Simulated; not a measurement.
# C4H3FS: a spread of methods and bases

How do the results and run time of C4H3FS respond when the settings are drawn wide?

Method: the settings change from run to run; program: unnamed code, Gaussian basis.

## (1) The relaxed structure

The structure was relaxed beforehand with PBE0-D4 in a triple-zeta def2 set.

SMILES `Fc1cccs1`, 9 atoms, charge 0, spin multiplicity 1.

Atoms are counted from 1 here; the program's logs count them from 0.

Bond lengths: F1–C2 1.324 Å, C2–C3 1.355 Å, C2–S6 1.715 Å, C3–C4 1.420 Å, C3–H7 1.081 Å, C4–C5 1.360 Å, C4–H8 1.082 Å, C5–S6 1.714 Å, C5–H9 1.079 Å. Angles: F1–C2–C3 126.9°, F1–C2–S6 119.6°, C3–C2–S6 113.5°, C2–C3–C4 110.7°, C2–C3–H7 123.6°, C4–C3–H7 125.7°, C3–C4–C5 113.3°, C3–C4–H8 123.6°, C5–C4–H8 123.2°, C4–C5–S6 111.9°, C4–C5–H9 128.5°, S6–C5–H9 119.6°, C2–S6–C5 90.6°.

## (2) B2PLYP/def2-SVPD

This run has atoms shaken by 0.03 Å, the search for lower states set to full.

in.yaml reads:

```yaml
crystal:
  periodic: [false, false, false]
  atoms:
    - {symbol: F, position_ang: [1.978426, 0.818366, -1.465996]}
    - {symbol: C, position_ang: [0.941642, 0.558152, -0.775970]}
    - {symbol: C, position_ang: [0.771079, -0.648052, -0.058148]}
    - {symbol: C, position_ang: [-0.492086, -0.655280, 0.554993]}
    - {symbol: C, position_ang: [-1.170922, 0.520034, 0.425482]}
    - {symbol: S, position_ang: [-0.374061, 1.597517, -0.556385]}
    - {symbol: H, position_ang: [1.431054, -1.491410, -0.127898]}
    - {symbol: H, position_ang: [-0.817672, -1.507279, 1.129976]}
    - {symbol: H, position_ang: [-2.115461, 0.773066, 0.838502]}
basis:
  gaussian: {orbitals: def2-SVPD}
hamiltonian: {xc: {name: B2PLYP}}
scf: {lower_state_search: full}
output: {forces: true}
```

Launch:

```sh
$ dft run in.yaml --threads 4 --pin off --events-out ev --progress --plain --max-ram 10444MiB
```

The program printed, shortened:

```text
Functional definition: B2PLYP
  name "B2PLYP"
  cite "Grimme, J. Chem. Phys. 124, 034108 (2006) doi:10.1063/1.2148954"
  cite "Becke, Phys. Rev. A 38, 3098 (1988) doi:10.1103/PhysRevA.38.3098"
  cite "Lee, Yang & Parr, Phys. Rev. B 37, 785 (1988) doi:10.1103/PhysRevB.37.785"
[...]
1512 factors; integrals over basis functions are off by at most 9.6e-4 eV
[...]
mean field -17721.84356101 eV, -651.2657385700 hartree, gradient 5.9e-6 eV, S^2 0.000000; 0 other end points of the search recorded, 0 dependent functions left out
10 core orbitals not correlated: weight in the atoms' cores, before any rotation towards them, 1.000 or more for the frozen orbitals, at most 0.000 for the correlated occupied ones
reference -17721.84373258 eV, -651.2657448753 hartree; 16, 16 occupied and 128, 128 virtual orbitals, 1512 factors
second order -29.20662046 eV of doubles, -0.00000000 eV of singles
[...]
Total energy: -17729.72952011 eV, -651.5555422216 hartree
Atom 0 at     1.978426     0.818366    -1.465996 Å, force     2.302872     1.183680    -1.883770 eV/Å
Atom 1 at     0.941642     0.558152    -0.775970 Å, force    -1.307352    -3.321691     2.635763 eV/Å
Atom 2 at     0.771079    -0.648052    -0.058148 Å, force    -0.173656     1.560435    -1.508208 eV/Å
Atom 3 at    -0.492086    -0.655280     0.554993 Å, force     0.334437    -0.630914     0.736731 eV/Å
Atom 4 at    -1.170922     0.520034     0.425482 Å, force    -0.685144    -1.068550     0.587892 eV/Å
Atom 5 at    -0.374061     1.597517    -0.556385 Å, force     0.277766     2.510438    -1.198505 eV/Å
Atom 6 at     1.431054    -1.491410    -0.127898 Å, force     0.498190    -0.287759     0.045264 eV/Å
Atom 7 at    -0.817672    -1.507279     1.129976 Å, force    -0.374339    -0.177815     0.271609 eV/Å
Atom 8 at    -2.115461     0.773066     0.838502 Å, force    -0.872774     0.232176     0.313224 eV/Å
Dipole moment:    -0.176985    -0.113288     0.128207 e Å
```

Wall time 8 s (4 threads of Arm Neoverse V1, shared host); peak memory 0.57 GiB.

Largest force 4.437 eV/Å, dipole 1.18 D.

## (3) PBE0-DH/ANO-RCC-VTZP

Set apart from the defaults: high accuracy.

in.yaml reads:

```yaml
crystal:
  periodic: [false, false, false]
  atoms:
    - {symbol: F, position_ang: [1.978823, 0.831721, -1.512981]}
    - {symbol: C, position_ang: [0.935783, 0.502322, -0.766527]}
    - {symbol: C, position_ang: [0.746130, -0.665090, -0.104743]}
    - {symbol: C, position_ang: [-0.492416, -0.653188, 0.590454]}
    - {symbol: C, position_ang: [-1.186393, 0.505458, 0.431748]}
    - {symbol: S, position_ang: [-0.351487, 1.618360, -0.569402]}
    - {symbol: H, position_ang: [1.454594, -1.480951, -0.117700]}
    - {symbol: H, position_ang: [-0.851364, -1.481002, 1.186936]}
    - {symbol: H, position_ang: [-2.145270, 0.776069, 0.845115]}
basis:
  gaussian: {orbitals: ANO-RCC-VTZP}
hamiltonian: {xc: {name: PBE0-DH}}
accuracy: high
output: {forces: true}
```

Same command.

The program printed, shortened:

```text
Functional definition: PBE0-DH
  name "PBE0-DH"
  cite "Brémond & Adamo, J. Chem. Phys. 135, 024106 (2011) doi:10.1063/1.3604569"
  cite "Perdew, Burke & Ernzerhof, Phys. Rev. Lett. 77, 3865 (1996) doi:10.1103/PhysRevLett.77.3865"
[...]
4306 factors; integrals over basis functions are off by at most 3.4e-9 eV
[...]
mean field -17769.16692978 eV, -653.0048402955 hartree, gradient 5.8e-8 eV, S^2 0.000000; 0 other end points of the search recorded, 0 dependent functions left out
10 core orbitals not correlated: weight in the atoms' cores, before any rotation towards them, 1.000 or more for the frozen orbitals, at most 0.000 for the correlated occupied ones
reference -17769.16693261 eV, -653.0048403996 hartree; 16, 16 occupied and 200, 200 virtual orbitals, 4306 factors
second order -35.38909891 eV of doubles, -0.00000000 eV of singles
[...]
Total energy: -17773.59056998 eV, -653.1674060743 hartree
Relativity: scalar
Atom 0 at     1.978823     0.831721    -1.512981 Å, force    -0.218385    -0.065006     0.154506 eV/Å
Atom 1 at     0.935783     0.502322    -0.766527 Å, force     0.041430    -0.057888     0.001038 eV/Å
Atom 2 at     0.746130    -0.665090    -0.104743 Å, force     0.058232     0.075159    -0.064282 eV/Å
Atom 3 at    -0.492416    -0.653188     0.590454 Å, force    -0.059967     0.053109     0.004229 eV/Å
Atom 4 at    -1.186393     0.505458     0.431748 Å, force     0.022165    -0.083377     0.028434 eV/Å
Atom 5 at    -0.351487     1.618360    -0.569402 Å, force     0.069382    -0.133473     0.024775 eV/Å
Atom 6 at     1.454594    -1.480951    -0.117700 Å, force    -0.104613     0.124272     0.000393 eV/Å
Atom 7 at    -0.851364    -1.481002     1.186936 Å, force     0.051322     0.127032    -0.089279 eV/Å
Atom 8 at    -2.145270     0.776069     0.845115 Å, force     0.140434    -0.039828    -0.059814 eV/Å
Dipole moment:    -0.210625    -0.156900     0.193591 e Å
```

Run time: 3.6 min. Hardware: 4 threads of Arm Neoverse V1, shared host; peak memory 2 GiB.

Largest force 0.275 eV/Å, dipole 1.57 D.

## (4) PBE-QIDH/def2-SVP

Set apart from the defaults: atoms shaken by 0.03 Å.

in.yaml reads:

```yaml
crystal:
  periodic: [false, false, false]
  atoms:
    - {symbol: F, position_ang: [2.002184, 0.827974, -1.584487]}
    - {symbol: C, position_ang: [0.901601, 0.496333, -0.762050]}
    - {symbol: C, position_ang: [0.751276, -0.690900, -0.077576]}
    - {symbol: C, position_ang: [-0.462245, -0.678443, 0.624388]}
    - {symbol: C, position_ang: [-1.182216, 0.470230, 0.448315]}
    - {symbol: S, position_ang: [-0.369408, 1.648232, -0.586138]}
    - {symbol: H, position_ang: [1.475195, -1.448213, -0.088044]}
    - {symbol: H, position_ang: [-0.860096, -1.495927, 1.174387]}
    - {symbol: H, position_ang: [-2.143493, 0.762364, 0.853244]}
basis:
  gaussian: {orbitals: def2-SVP}
hamiltonian: {xc: {name: PBE-QIDH}}
output: {forces: true}
```

Launched as before.

The program printed, shortened:

```text
Functional definition: PBE-QIDH
  name "PBE-QIDH"
  cite "Brémond, Sancho-García, Pérez-Jiménez & Adamo, J. Chem. Phys. 141, 031101 (2014) doi:10.1063/1.4890314"
  cite "Perdew, Burke & Ernzerhof, Phys. Rev. Lett. 77, 3865 (1996) doi:10.1103/PhysRevLett.77.3865"
[...]
1026 factors; integrals over basis functions are off by at most 1.0e-3 eV
[...]
mean field -17713.75035739 eV, -650.9683188227 hartree, gradient 9.7e-6 eV, S^2 0.000000; 0 other end points of the search recorded, 0 dependent functions left out
10 core orbitals not correlated: weight in the atoms' cores, before any rotation towards them, 1.000 or more for the frozen orbitals, at most 0.000 for the correlated occupied ones
reference -17713.75036511 eV, -650.9683191066 hartree; 16, 16 occupied and 77, 77 virtual orbitals, 1026 factors
second order -25.97502198 eV of doubles, -0.00000000 eV of singles
[...]
Total energy: -17722.40870577 eV, -651.2865072570 hartree
Atom 0 at     2.002184     0.827974    -1.584487 Å, force    -2.547877    -0.755795     1.954515 eV/Å
Atom 1 at     0.901601     0.496333    -0.762050 Å, force     2.545285     0.235449    -1.604589 eV/Å
Atom 2 at     0.751276    -0.690900    -0.077576 Å, force    -0.222634     2.283297    -0.924453 eV/Å
Atom 3 at    -0.462245    -0.678443     0.624388 Å, force    -0.786368     0.916932    -0.333083 eV/Å
Atom 4 at    -1.182216     0.470230     0.448315 Å, force     0.260311     0.941548    -0.438070 eV/Å
Atom 5 at    -0.369408     1.648232    -0.586138 Å, force     0.008449    -1.548165     0.679882 eV/Å
Atom 6 at     1.475195    -1.448213    -0.088044 Å, force     1.020639    -1.165416    -0.061073 eV/Å
Atom 7 at    -0.860096    -1.495927     1.174387 Å, force    -0.194771    -0.739269     0.624416 eV/Å
Atom 8 at    -2.143493     0.762364     0.853244 Å, force    -0.083033    -0.168580     0.102455 eV/Å
Dipole moment:    -0.301245    -0.159658     0.251142 e Å
```

It took 3.7 s on 4 threads of Arm Neoverse V1, shared host; peak memory 0.51 GiB.

Largest force 3.299 eV/Å, dipole 2.03 D.

## (5) BLYP/def2-mTZVPP

Options: charge +1, multiplicity 2, restricted open-shell orbitals, atoms shaken by 0.03 Å, high accuracy, the search for lower states set to full.

in.yaml reads:

```yaml
crystal:
  periodic: [false, false, false]
  atoms:
    - {symbol: F, position_ang: [1.977037, 0.857771, -1.535691]}
    - {symbol: C, position_ang: [0.947062, 0.470050, -0.820859]}
    - {symbol: C, position_ang: [0.738271, -0.647282, -0.158429]}
    - {symbol: C, position_ang: [-0.449558, -0.617188, 0.599158]}
    - {symbol: C, position_ang: [-1.216690, 0.467968, 0.465195]}
    - {symbol: S, position_ang: [-0.291808, 1.629427, -0.571985]}
    - {symbol: H, position_ang: [1.491393, -1.544294, -0.059413]}
    - {symbol: H, position_ang: [-0.892768, -1.508342, 1.170172]}
    - {symbol: H, position_ang: [-2.135442, 0.747420, 0.834712]}
basis:
  gaussian: {orbitals: def2-mTZVPP}
total_charge: 1
magnetization: {spin_polarized: false, initial_magnetization: 1}
hamiltonian: {xc: {name: BLYP}}
accuracy: high
scf: {lower_state_search: full}
output: {forces: true}
```

Launched as before.

The program printed, shortened:

```text
Functional definition: BLYP
  name "BLYP"
  cite "Becke, Phys. Rev. A 38, 3098 (1988) doi:10.1103/PhysRevA.38.3098"
  cite "Lee, Yang & Parr, Phys. Rev. B 37, 785 (1988) doi:10.1103/PhysRevB.37.785"
[...]
2973 factors; integrals over basis functions are off by at most 6.3e-9 eV
[...]
mean field -17739.63001352 eV, -651.9193786439 hartree, gradient 2.9e-8 eV, S^2 0.750000; 9 other end points of the search recorded, 0 dependent functions left out
[...]
reference -17739.63006404 eV, -651.9193805003 hartree; 26, 25 occupied and 116, 117 virtual orbitals, 2973 factors
Total energy: -17739.63006404 eV, -651.9193805003 hartree
Atom 0 at     1.977037     0.857771    -1.535691 Å, force     0.009237    -0.600531     0.078220 eV/Å
Atom 1 at     0.947062     0.470050    -0.820859 Å, force     0.729039     4.236162    -1.999989 eV/Å
Atom 2 at     0.738271    -0.647282    -0.158429 Å, force     0.953451    -6.687107     3.427646 eV/Å
Atom 3 at    -0.449558    -0.617188     0.599158 Å, force     0.351824    -4.900477     1.050452 eV/Å
Atom 4 at    -1.216690     0.467968     0.465195 Å, force     2.004926     2.766088    -2.133261 eV/Å
Atom 5 at    -0.291808     1.629427    -0.571985 Å, force    -1.610056     1.956914    -0.246084 eV/Å
Atom 6 at     1.491393    -1.544294    -0.059413 Å, force    -1.390580     1.701293    -0.462578 eV/Å
Atom 7 at    -0.892768    -1.508342     1.170172 Å, force     1.103747     1.027007    -0.649753 eV/Å
Atom 8 at    -2.135442     0.747420     0.834712 Å, force    -2.151590     0.500650     0.935347 eV/Å
Dipole moment:    -0.384088    -0.425715     0.412019 e Å
```

It took 15 s on 4 threads of Arm Neoverse V1, shared host; peak memory 0.64 GiB.

Largest force 7.575 eV/Å.

(Continued in part 2 of 2.)
